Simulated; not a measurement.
# SiO2 (triplet): wB97M-V, B2PLYP, RPA-PBE over vertical spin and charge gaps and displaced geometries, cc-pVDZ

Aim: run SiO2 (triplet) with these functionals over vertical spin and charge gaps and displaced geometries, and hold them against the top wave-function level at the same points.

Computed with an electronic-structure code, Gaussian basis. Level: cc-pVDZ, all electrons in the functionals, frozen cores in the correlation of double hybrids and RPA.

To be run: wB97M-V, B2PLYP, RPA-PBE, at charge 0, triplet; charge 0, singlet; charge 0, quintet; charge 1, doublet; charge 1, quartet; displaced geometry v1; displaced geometry v2.

35 further runs of the same task are left out: 12 for a known fault of the program, 7 that didn't finish, 16 set aside as unsound or not needed. Runs told in other sessions of the task aren't counted.

### Step 1. What is computed

The geometry is a PBE0/def2-TZVP stationary point (not a proven minimum).

3 atoms, charge 0, spin multiplicity 3.

Atoms are counted from 1 here; the program's logs count them from 0.

Bond lengths: O1–O2 1.343 Å, O2–Si3 1.710 Å. Angles: O1–O2–Si3 113.5°.

No dispersion term is added; wB97M-V holds VV10 nonlocal correlation.

The geometry shown and the zero of energy belong to the point charge 0, triplet. The yardstick, UCCSDT(Q), and other wave-function levels (R restricted, U unrestricted, valence and pair active spaces) come from earlier runs.

### Step 2. wB97M-V, charge 0, triplet

Input file in.yaml:

```yaml
crystal:
  periodic: [false, false, false]
  atoms:
    - {symbol: O, position_ang: [0.000000, -0.345870, 1.455845]}
    - {symbol: O, position_ang: [0.000000, 0.564635, 0.468388]}
    - {symbol: Si, position_ang: [0.000000, -0.124623, -1.096174]}
basis:
  gaussian: {orbitals: cc-pVDZ}
magnetization: {spin_polarized: true, initial_magnetization: 2}
hamiltonian: {xc: {name: wB97M-V}}
output: {forces: true, orbitals: {seedname: orbitals}}
```

Run with:

```sh
$ dft run in.yaml --threads 1 --pin off --events-out ev --progress --plain --max-ram 2393MiB
```

Output (excerpt; [...] marks lines left out):

```text
Functional definition: wB97M-V
  name "wB97M-V"
  cite "Mardirossian & Head-Gordon, J. Chem. Phys. 144, 214110 (2016) doi:10.1063/1.4952647"
  cite "Becke, J. Chem. Phys. 107, 8554 (1997) doi:10.1063/1.475007"
  cite "Vydrov & Van Voorhis, J. Chem. Phys. 133, 244103 (2010) doi:10.1063/1.3521275"
  # Of w^i u^j: cxij and so on, Table III.
[...]
  gx(w, u) = 1 - cx + cx01*u + cx10*w
  gss(w, u) = css00 + css04*u^4 + css10*w + css20*w^2 + css43*w^4*u^3
  gos(w, u) = cos00 + cos10*w + (cos20 + cos21*u)*w^2 + (cos60 + cos61*u)*w^6
[...]
      + integral(e_c_pw_mod_opposite_spin*gos(b97_w_opposite, b97_u_opposite)) + vv10(b, c)
449 factors; integrals over basis functions are off by at most 8.4e-4 eV
113 factors; integrals over basis functions are off by at most 1.3e-5 eV
[...]
mean field -11964.96739816 eV, -439.7044417361 hartree, gradient 4.8e-6 eV, S^2 2.004587; 2 other end points of the search recorded, 0 dependent functions left out
[...]
reference -11964.96742340 eV, -439.7044426637 hartree; 16, 14 occupied and 30, 32 virtual orbitals, 449 factors
Total energy: -11964.96742340 eV, -439.7044426637 hartree
Atom 0 at     0.000000    -0.345870     1.455845 Å, force     0.000000    -0.287652     0.279823 eV/Å
Atom 1 at     0.000000     0.564635     0.468388 Å, force    -0.000000     0.711573     0.639983 eV/Å
Atom 2 at     0.000000    -0.124623    -1.096174 Å, force     0.000000    -0.423921    -0.919807 eV/Å
Dipole moment:    -0.000000    -0.059124    -0.357796 e Å
```

Wall time 11 s (1 thread of Arm Neoverse V1, shared host).

From the report: ⟨S²⟩ of the determinant 2.005 (pure triplet: 2.00).

### Step 3. wB97M-V, charge 0, singlet

Edit in.yaml of step 2 so:

```diff
@@ -8,4 +8,4 @@
   gaussian: {orbitals: cc-pVDZ}
-magnetization: {spin_polarized: true, initial_magnetization: 2}
+magnetization: {spin_polarized: true, initial_magnetization: 0}
 hamiltonian: {xc: {name: wB97M-V}}
-output: {forces: true, orbitals: {seedname: orbitals}}
+output: {orbitals: {seedname: orbitals}}
```

Same command.

Output (excerpt; [...] marks lines left out):

```text
Functional definition: wB97M-V
  name "wB97M-V"
  cite "Mardirossian & Head-Gordon, J. Chem. Phys. 144, 214110 (2016) doi:10.1063/1.4952647"
  cite "Becke, J. Chem. Phys. 107, 8554 (1997) doi:10.1063/1.475007"
  cite "Vydrov & Van Voorhis, J. Chem. Phys. 133, 244103 (2010) doi:10.1063/1.3521275"
  # Of w^i u^j: cxij and so on, Table III.
[...]
  gx(w, u) = 1 - cx + cx01*u + cx10*w
  gss(w, u) = css00 + css04*u^4 + css10*w + css20*w^2 + css43*w^4*u^3
  gos(w, u) = cos00 + cos10*w + (cos20 + cos21*u)*w^2 + (cos60 + cos61*u)*w^6
[...]
      + integral(e_c_pw_mod_opposite_spin*gos(b97_w_opposite, b97_u_opposite)) + vv10(b, c)
449 factors; integrals over basis functions are off by at most 8.4e-4 eV
113 factors; integrals over basis functions are off by at most 1.3e-5 eV
[...]
mean field -11965.05814127 eV, -439.7077764840 hartree, gradient 5.5e-6 eV, S^2 0.512116; 7 other end points of the search recorded, 0 dependent functions left out
reference -11965.05816666 eV, -439.7077774169 hartree; 15, 15 occupied and 31, 31 virtual orbitals, 449 factors
Total energy: -11965.05816666 eV, -439.7077774169 hartree
```

Run time: 26 s. Hardware: 1 thread of Arm Neoverse V1, shared host.

From the report: ⟨S²⟩ of the determinant 0.512 (pure singlet: 0.00). The determinant of wB97M-V (⟨S²⟩ 0.51) is far from a pure spin state, so its energy mixes those of several spin states; that is harmless only where they are near-degenerate.

From charge 0, triplet: -2.1 kcal/mol.

### Step 4. wB97M-V, charge 0, quintet

Edit in.yaml of step 3 so:

```diff
@@ -8,3 +8,3 @@
   gaussian: {orbitals: cc-pVDZ}
-magnetization: {spin_polarized: true, initial_magnetization: 0}
+magnetization: {spin_polarized: true, initial_magnetization: 4}
 hamiltonian: {xc: {name: wB97M-V}}
```

Launched as before.

Output (excerpt; [...] marks lines left out):

```text
Functional definition: wB97M-V
  name "wB97M-V"
  cite "Mardirossian & Head-Gordon, J. Chem. Phys. 144, 214110 (2016) doi:10.1063/1.4952647"
  cite "Becke, J. Chem. Phys. 107, 8554 (1997) doi:10.1063/1.475007"
  cite "Vydrov & Van Voorhis, J. Chem. Phys. 133, 244103 (2010) doi:10.1063/1.3521275"
  # Of w^i u^j: cxij and so on, Table III.
[...]
  gx(w, u) = 1 - cx + cx01*u + cx10*w
  gss(w, u) = css00 + css04*u^4 + css10*w + css20*w^2 + css43*w^4*u^3
  gos(w, u) = cos00 + cos10*w + (cos20 + cos21*u)*w^2 + (cos60 + cos61*u)*w^6
[...]
      + integral(e_c_pw_mod_opposite_spin*gos(b97_w_opposite, b97_u_opposite)) + vv10(b, c)
450 factors; integrals over basis functions are off by at most 8.4e-4 eV
113 factors; integrals over basis functions are off by at most 1.3e-5 eV
[...]
mean field -11961.62209168 eV, -439.5815039906 hartree, gradient 3.6e-5 eV, S^2 6.007960; 3 other end points of the search recorded, 0 dependent functions left out
reference -11961.62211620 eV, -439.5815048918 hartree; 17, 13 occupied and 29, 33 virtual orbitals, 450 factors
Total energy: -11961.62211620 eV, -439.5815048918 hartree
```

Run time: 11 s. Hardware: 1 thread of Arm Neoverse V1, shared host.

From the report: ⟨S²⟩ of the determinant 6.008 (pure quintet: 6.00).

From charge 0, triplet: +77.1 kcal/mol.

### Step 5. wB97M-V, charge 1, doublet

Edit in.yaml of step 4 so:

```diff
@@ -8,4 +8,5 @@
   gaussian: {orbitals: cc-pVDZ}
-magnetization: {spin_polarized: true, initial_magnetization: 4}
+total_charge: 1
+magnetization: {spin_polarized: true, initial_magnetization: 1}
 hamiltonian: {xc: {name: wB97M-V}}
-output: {orbitals: {seedname: orbitals}}
+output: {forces: true, orbitals: {seedname: orbitals}}
```

Same command.

Output (excerpt; [...] marks lines left out):

```text
Functional definition: wB97M-V
  name "wB97M-V"
  cite "Mardirossian & Head-Gordon, J. Chem. Phys. 144, 214110 (2016) doi:10.1063/1.4952647"
  cite "Becke, J. Chem. Phys. 107, 8554 (1997) doi:10.1063/1.475007"
  cite "Vydrov & Van Voorhis, J. Chem. Phys. 133, 244103 (2010) doi:10.1063/1.3521275"
  # Of w^i u^j: cxij and so on, Table III.
[...]
  gx(w, u) = 1 - cx + cx01*u + cx10*w
  gss(w, u) = css00 + css04*u^4 + css10*w + css20*w^2 + css43*w^4*u^3
  gos(w, u) = cos00 + cos10*w + (cos20 + cos21*u)*w^2 + (cos60 + cos61*u)*w^6
[...]
      + integral(e_c_pw_mod_opposite_spin*gos(b97_w_opposite, b97_u_opposite)) + vv10(b, c)
446 factors; integrals over basis functions are off by at most 8.4e-4 eV
113 factors; integrals over basis functions are off by at most 1.3e-5 eV
[...]
mean field -11957.24652033 eV, -439.4207047093 hartree, gradient 4.7e-7 eV, S^2 0.753583; 2 other end points of the search recorded, 0 dependent functions left out
[...]
reference -11957.24654664 eV, -439.4207056761 hartree; 15, 14 occupied and 31, 32 virtual orbitals, 446 factors
Total energy: -11957.24654664 eV, -439.4207056761 hartree
Atom 0 at     0.000000    -0.345870     1.455845 Å, force    -0.000000    -0.666771     0.288762 eV/Å
Atom 1 at     0.000000     0.564635     0.468388 Å, force    -0.000000     0.556431    -1.113014 eV/Å
Atom 2 at     0.000000    -0.124623    -1.096174 Å, force    -0.000000     0.110340     0.824252 eV/Å
Dipole moment:    -0.000000    -0.202063    -1.150403 e Å
```

It took 23 s on 1 thread of Arm Neoverse V1, shared host.

From the report: ⟨S²⟩ of the determinant 0.754 (pure doublet: 0.75).

From charge 0, triplet: +178.0 kcal/mol.

### Step 6. wB97M-V, charge 1, quartet

Edit in.yaml of step 5 so:

```diff
@@ -9,3 +9,3 @@
 total_charge: 1
-magnetization: {spin_polarized: true, initial_magnetization: 1}
+magnetization: {spin_polarized: true, initial_magnetization: 3}
 hamiltonian: {xc: {name: wB97M-V}}
```

The command is unchanged.

Output (excerpt; [...] marks lines left out):

```text
Functional definition: wB97M-V
  name "wB97M-V"
  cite "Mardirossian & Head-Gordon, J. Chem. Phys. 144, 214110 (2016) doi:10.1063/1.4952647"
  cite "Becke, J. Chem. Phys. 107, 8554 (1997) doi:10.1063/1.475007"
  cite "Vydrov & Van Voorhis, J. Chem. Phys. 133, 244103 (2010) doi:10.1063/1.3521275"
  # Of w^i u^j: cxij and so on, Table III.
[...]
  gx(w, u) = 1 - cx + cx01*u + cx10*w
  gss(w, u) = css00 + css04*u^4 + css10*w + css20*w^2 + css43*w^4*u^3
  gos(w, u) = cos00 + cos10*w + (cos20 + cos21*u)*w^2 + (cos60 + cos61*u)*w^6
[...]
      + integral(e_c_pw_mod_opposite_spin*gos(b97_w_opposite, b97_u_opposite)) + vv10(b, c)
446 factors; integrals over basis functions are off by at most 8.4e-4 eV
113 factors; integrals over basis functions are off by at most 1.3e-5 eV
[...]
mean field -11954.76352110 eV, -439.3294561705 hartree, gradient 2.2e-5 eV, S^2 3.759874; 1 other end points of the search recorded, 0 dependent functions left out
[...]
reference -11954.76354711 eV, -439.3294571265 hartree; 16, 13 occupied and 30, 33 virtual orbitals, 446 factors
Total energy: -11954.76354711 eV, -439.3294571265 hartree
Atom 0 at     0.000000    -0.345870     1.455845 Å, force    -0.000000     2.467475    -1.446778 eV/Å
Atom 1 at     0.000000     0.564635     0.468388 Å, force    -0.000000    -1.312279     5.692796 eV/Å
Atom 2 at     0.000000    -0.124623    -1.096174 Å, force     0.000000    -1.155196    -4.246019 eV/Å
Dipole moment:    -0.000000    -0.137118    -0.211701 e Å
```

Run time: 8.5 s. Hardware: 1 thread of Arm Neoverse V1, shared host.

From the report: ⟨S²⟩ of the determinant 3.760 (pure quartet: 3.75).

From charge 0, triplet: +235.3 kcal/mol.

### Step 7. wB97M-V, displaced geometry v1

Input file in.yaml:

```yaml
crystal:
  periodic: [false, false, false]
  atoms:
    - {symbol: O, position_ang: [-0.021809, -0.361750, 1.483947]}
    - {symbol: O, position_ang: [-0.022642, 0.532613, 0.485337]}
    - {symbol: Si, position_ang: [0.025322, -0.097335, -1.121838]}
basis:
  gaussian: {orbitals: cc-pVDZ}
magnetization: {spin_polarized: true, initial_magnetization: 2}
hamiltonian: {xc: {name: wB97M-V}}
output: {orbitals: {seedname: orbitals}}
```

The command is unchanged.

Output (excerpt; [...] marks lines left out):

```text
Functional definition: wB97M-V
  name "wB97M-V"
  cite "Mardirossian & Head-Gordon, J. Chem. Phys. 144, 214110 (2016) doi:10.1063/1.4952647"
  cite "Becke, J. Chem. Phys. 107, 8554 (1997) doi:10.1063/1.475007"
  cite "Vydrov & Van Voorhis, J. Chem. Phys. 133, 244103 (2010) doi:10.1063/1.3521275"
  # Of w^i u^j: cxij and so on, Table III.
[...]
  gx(w, u) = 1 - cx + cx01*u + cx10*w
  gss(w, u) = css00 + css04*u^4 + css10*w + css20*w^2 + css43*w^4*u^3
  gos(w, u) = cos00 + cos10*w + (cos20 + cos21*u)*w^2 + (cos60 + cos61*u)*w^6
[...]
      + integral(e_c_pw_mod_opposite_spin*gos(b97_w_opposite, b97_u_opposite)) + vv10(b, c)
449 factors; integrals over basis functions are off by at most 8.3e-4 eV
113 factors; integrals over basis functions are off by at most 1.4e-5 eV
[...]
mean field -11964.97282398 eV, -439.7046411315 hartree, gradient 5.2e-6 eV, S^2 2.004568; 2 other end points of the search recorded, 0 dependent functions left out
reference -11964.97284921 eV, -439.7046420585 hartree; 16, 14 occupied and 30, 32 virtual orbitals, 449 factors
Total energy: -11964.97284921 eV, -439.7046420585 hartree
```

Run time: 11 s. Hardware: 1 thread of Arm Neoverse V1, shared host.

From the report: ⟨S²⟩ of the determinant 2.005 (pure triplet: 2.00).

From charge 0, triplet: -0.1 kcal/mol.

### Step 8. wB97M-V, displaced geometry v2

Input file in.yaml:

```yaml
crystal:
  periodic: [false, false, false]
  atoms:
    - {symbol: O, position_ang: [0.085156, -0.336858, 1.451163]}
    - {symbol: O, position_ang: [-0.079718, 0.582021, 0.475299]}
    - {symbol: Si, position_ang: [-0.003098, -0.139661, -1.097443]}
basis:
  gaussian: {orbitals: cc-pVDZ}
magnetization: {spin_polarized: true, initial_magnetization: 2}
hamiltonian: {xc: {name: wB97M-V}}
output: {orbitals: {seedname: orbitals}}
```

Launched as before.

Output (excerpt; [...] marks lines left out):

```text
Functional definition: wB97M-V
  name "wB97M-V"
  cite "Mardirossian & Head-Gordon, J. Chem. Phys. 144, 214110 (2016) doi:10.1063/1.4952647"
  cite "Becke, J. Chem. Phys. 107, 8554 (1997) doi:10.1063/1.475007"
  cite "Vydrov & Van Voorhis, J. Chem. Phys. 133, 244103 (2010) doi:10.1063/1.3521275"
  # Of w^i u^j: cxij and so on, Table III.
[...]
  gx(w, u) = 1 - cx + cx01*u + cx10*w
  gss(w, u) = css00 + css04*u^4 + css10*w + css20*w^2 + css43*w^4*u^3
  gos(w, u) = cos00 + cos10*w + (cos20 + cos21*u)*w^2 + (cos60 + cos61*u)*w^6
[...]
      + integral(e_c_pw_mod_opposite_spin*gos(b97_w_opposite, b97_u_opposite)) + vv10(b, c)
450 factors; integrals over basis functions are off by at most 8.3e-4 eV
113 factors; integrals over basis functions are off by at most 1.4e-5 eV
[...]
mean field -11964.98614102 eV, -439.7051305236 hartree, gradient 3.4e-6 eV, S^2 2.004617; 2 other end points of the search recorded, 0 dependent functions left out
reference -11964.98616633 eV, -439.7051314536 hartree; 16, 14 occupied and 30, 32 virtual orbitals, 450 factors
Total energy: -11964.98616633 eV, -439.7051314536 hartree
```

Wall time 11 s (1 thread of Arm Neoverse V1, shared host).

From the report: ⟨S²⟩ of the determinant 2.005 (pure triplet: 2.00).

From charge 0, triplet: -0.4 kcal/mol.

### Step 9. B2PLYP, charge 0, triplet

Input file in.yaml:

```yaml
crystal:
  periodic: [false, false, false]
  atoms:
    - {symbol: O, position_ang: [0.000000, -0.345870, 1.455845]}
    - {symbol: O, position_ang: [0.000000, 0.564635, 0.468388]}
    - {symbol: Si, position_ang: [0.000000, -0.124623, -1.096174]}
basis:
  gaussian: {orbitals: cc-pVDZ}
magnetization: {spin_polarized: true, initial_magnetization: 2}
hamiltonian: {xc: {name: B2PLYP}}
correlation: {electrons: outside_noble_gas}
```

Same command.

Output (excerpt; [...] marks lines left out):

```text
Functional definition: B2PLYP
  name "B2PLYP"
  cite "Grimme, J. Chem. Phys. 124, 034108 (2006) doi:10.1063/1.2148954"
  cite "Becke, Phys. Rev. A 38, 3098 (1988) doi:10.1103/PhysRevA.38.3098"
  cite "Lee, Yang & Parr, Phys. Rev. B 37, 785 (1988) doi:10.1103/PhysRevB.37.785"
[...]
449 factors; integrals over basis functions are off by at most 8.4e-4 eV
[...]
mean field -11956.06919807 eV, -439.3774389143 hartree, gradient 3.3e-6 eV, S^2 2.014751; 4 other end points of the search recorded, 0 dependent functions left out
7 core orbitals not correlated: weight in the atoms' cores, before any rotation towards them, 1.000 or more for the frozen orbitals, at most 0.000 for the correlated occupied ones
reference -11956.06930062 eV, -439.3774426831 hartree; 9, 7 occupied and 30, 32 virtual orbitals, 449 factors
second order -13.50552236 eV of doubles, -0.00000000 eV of singles
Total energy: -11959.71579166 eV, -439.5114487570 hartree
```

It took 4.2 s on 1 thread of Arm Neoverse V1, shared host.

From the report: ⟨S²⟩ of the determinant 2.015 (pure triplet: 2.00).

### Step 10. B2PLYP, charge 0, singlet

Edit in.yaml of step 9 so:

```diff
@@ -8,3 +8,3 @@
   gaussian: {orbitals: cc-pVDZ}
-magnetization: {spin_polarized: true, initial_magnetization: 2}
+magnetization: {spin_polarized: true, initial_magnetization: 0}
 hamiltonian: {xc: {name: B2PLYP}}
```

Same command.

Output (excerpt; [...] marks lines left out):

```text
Functional definition: B2PLYP
  name "B2PLYP"
  cite "Grimme, J. Chem. Phys. 124, 034108 (2006) doi:10.1063/1.2148954"
  cite "Becke, Phys. Rev. A 38, 3098 (1988) doi:10.1103/PhysRevA.38.3098"
  cite "Lee, Yang & Parr, Phys. Rev. B 37, 785 (1988) doi:10.1103/PhysRevB.37.785"
[...]
449 factors; integrals over basis functions are off by at most 8.4e-4 eV
[...]
mean field -11956.02115690 eV, -439.3756734340 hartree, gradient 2.8e-10 eV, S^2 1.012411; 11 other end points of the search recorded, 0 dependent functions left out
7 core orbitals not correlated: weight in the atoms' cores, before any rotation towards them, 1.000 or more for the frozen orbitals, at most 0.000 for the correlated occupied ones
reference -11956.02125934 eV, -439.3756771984 hartree; 8, 8 occupied and 31, 31 virtual orbitals, 449 factors
second order -13.49393516 eV of doubles, -0.00000000 eV of singles
Total energy: -11959.66462183 eV, -439.5095683005 hartree
```

It took 27 s on 1 thread of Arm Neoverse V1, shared host.

From the report: ⟨S²⟩ of the determinant 1.012 (pure singlet: 0.00). The determinant of B2PLYP (⟨S²⟩ 1.01) is far from a pure spin state, so its energy mixes those of several spin states; that is harmless only where they are near-degenerate.

From charge 0, triplet: +1.2 kcal/mol.

### Step 11. B2PLYP, charge 0, quintet

Edit in.yaml of step 10 so:

```diff
@@ -8,3 +8,3 @@
   gaussian: {orbitals: cc-pVDZ}
-magnetization: {spin_polarized: true, initial_magnetization: 0}
+magnetization: {spin_polarized: true, initial_magnetization: 4}
 hamiltonian: {xc: {name: B2PLYP}}
```

The command is unchanged.

Output (excerpt; [...] marks lines left out):

```text
Functional definition: B2PLYP
  name "B2PLYP"
  cite "Grimme, J. Chem. Phys. 124, 034108 (2006) doi:10.1063/1.2148954"
  cite "Becke, Phys. Rev. A 38, 3098 (1988) doi:10.1103/PhysRevA.38.3098"
  cite "Lee, Yang & Parr, Phys. Rev. B 37, 785 (1988) doi:10.1103/PhysRevB.37.785"
[...]
450 factors; integrals over basis functions are off by at most 8.4e-4 eV
[...]
mean field -11952.98988368 eV, -439.2642761976 hartree, gradient 4.4e-6 eV, S^2 6.014205; 4 other end points of the search recorded, 0 dependent functions left out
7 core orbitals not correlated: weight in the atoms' cores, before any rotation towards them, 1.000 or more for the frozen orbitals, at most 0.000 for the correlated occupied ones
reference -11952.98998318 eV, -439.2642798541 hartree; 10, 6 occupied and 29, 33 virtual orbitals, 450 factors
second order -13.59217078 eV of doubles, -0.00000000 eV of singles
Total energy: -11956.65986929 eV, -439.3991456812 hartree
```

It took 3.9 s on 1 thread of Arm Neoverse V1, shared host.

From the report: ⟨S²⟩ of the determinant 6.014 (pure quintet: 6.00).

From charge 0, triplet: +70.5 kcal/mol.

### Step 12. B2PLYP, charge 1, doublet

Edit in.yaml of step 11 so:

```diff
@@ -8,3 +8,4 @@
   gaussian: {orbitals: cc-pVDZ}
-magnetization: {spin_polarized: true, initial_magnetization: 4}
+total_charge: 1
+magnetization: {spin_polarized: true, initial_magnetization: 1}
 hamiltonian: {xc: {name: B2PLYP}}
```

Same command.

Output (excerpt; [...] marks lines left out):

```text
Functional definition: B2PLYP
  name "B2PLYP"
  cite "Grimme, J. Chem. Phys. 124, 034108 (2006) doi:10.1063/1.2148954"
  cite "Becke, Phys. Rev. A 38, 3098 (1988) doi:10.1103/PhysRevA.38.3098"
  cite "Lee, Yang & Parr, Phys. Rev. B 37, 785 (1988) doi:10.1103/PhysRevB.37.785"
[...]
446 factors; integrals over basis functions are off by at most 8.4e-4 eV
[...]
mean field -11948.24890738 eV, -439.0900485321 hartree, gradient 1.5e-6 eV, S^2 0.754732; 3 other end points of the search recorded, 0 dependent functions left out
7 core orbitals not correlated: weight in the atoms' cores, before any rotation towards them, 1.000 or more for the frozen orbitals, at most 0.000 for the correlated occupied ones
reference -11948.24901076 eV, -439.0900523314 hartree; 8, 7 occupied and 31, 32 virtual orbitals, 446 factors
second order -13.45363085 eV of doubles, -0.00000000 eV of singles
Total energy: -11951.88149109 eV, -439.2235435214 hartree
```

Run time: 6.5 s. Hardware: 1 thread of Arm Neoverse V1, shared host.

From the report: ⟨S²⟩ of the determinant 0.755 (pure doublet: 0.75).

From charge 0, triplet: +180.7 kcal/mol.

### Step 13. B2PLYP, charge 1, quartet

Edit in.yaml of step 12 so:

```diff
@@ -9,3 +9,3 @@
 total_charge: 1
-magnetization: {spin_polarized: true, initial_magnetization: 1}
+magnetization: {spin_polarized: true, initial_magnetization: 3}
 hamiltonian: {xc: {name: B2PLYP}}
```

The command is unchanged.

Output (excerpt; [...] marks lines left out):

```text
Functional definition: B2PLYP
  name "B2PLYP"
  cite "Grimme, J. Chem. Phys. 124, 034108 (2006) doi:10.1063/1.2148954"
  cite "Becke, Phys. Rev. A 38, 3098 (1988) doi:10.1103/PhysRevA.38.3098"
  cite "Lee, Yang & Parr, Phys. Rev. B 37, 785 (1988) doi:10.1103/PhysRevB.37.785"
[...]
446 factors; integrals over basis functions are off by at most 8.4e-4 eV
[...]
mean field -11945.90391909 eV, -439.0038718021 hartree, gradient 6.0e-6 eV, S^2 3.777682; 8 other end points of the search recorded, 0 dependent functions left out
7 core orbitals not correlated: weight in the atoms' cores, before any rotation towards them, 1.000 or more for the frozen orbitals, at most 0.000 for the correlated occupied ones
reference -11945.90402555 eV, -439.0038757145 hartree; 9, 6 occupied and 30, 33 virtual orbitals, 446 factors
second order -14.29143991 eV of doubles, -0.00000000 eV of singles
Total energy: -11949.76271433 eV, -439.1456799115 hartree
```

Wall time 5.5 s (1 thread of Arm Neoverse V1, shared host).

From the report: ⟨S²⟩ of the determinant 3.778 (pure quartet: 3.75).

From charge 0, triplet: +229.5 kcal/mol.

(Part 1 of 2 ends here.)
